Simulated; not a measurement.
Results of HSE06+SOC (plane waves, PAW) for chalcopyrite AgAlS2.

Run with plane-wave cutoff 460 eV, 6×6×6 k mesh, Fermi–Dirac smearing 0.01 eV, PAW data made under PBE.

Cell (measured lattice):

```xyz
8
Lattice="-2.8600 2.8600 5.0650 2.8600 -2.8600 5.0650 2.8600 2.8600 -5.0650" Properties=species:S:1:pos:R:3 pbc="T T T"
Al     0.0000     0.0000     5.0650
Al     2.8600     0.0000     2.5325
Ag     0.0000     0.0000     0.0000
Ag     0.0000     2.8600     2.5325
S      1.2139     1.4300     6.3313
S      1.4300    -1.2139     3.7988
S      1.6461     1.4300     1.2662
S      1.4300     4.0739    -1.2663
```

**Question.** Give the computed band gap.

**Answer.** 
- band gap = 3.11 eV (direct)

Measured, for comparison: band gap 3.6 eV (temperature not stated, not corrected to a static lattice, direct or pseudo-direct at Γ; as tabulated in Ghosh et al. (2024), arXiv:2401.16805). Computed (rounded) less measured: band gap -0.49 eV.

Note: cell and atoms aren't relaxed at this level (largest force component 0.43 eV/Å, pressure 1.7 GPa).

Static lattice: no zero-point or thermal effects.

The program is a quantum-chemistry and plane-wave code.
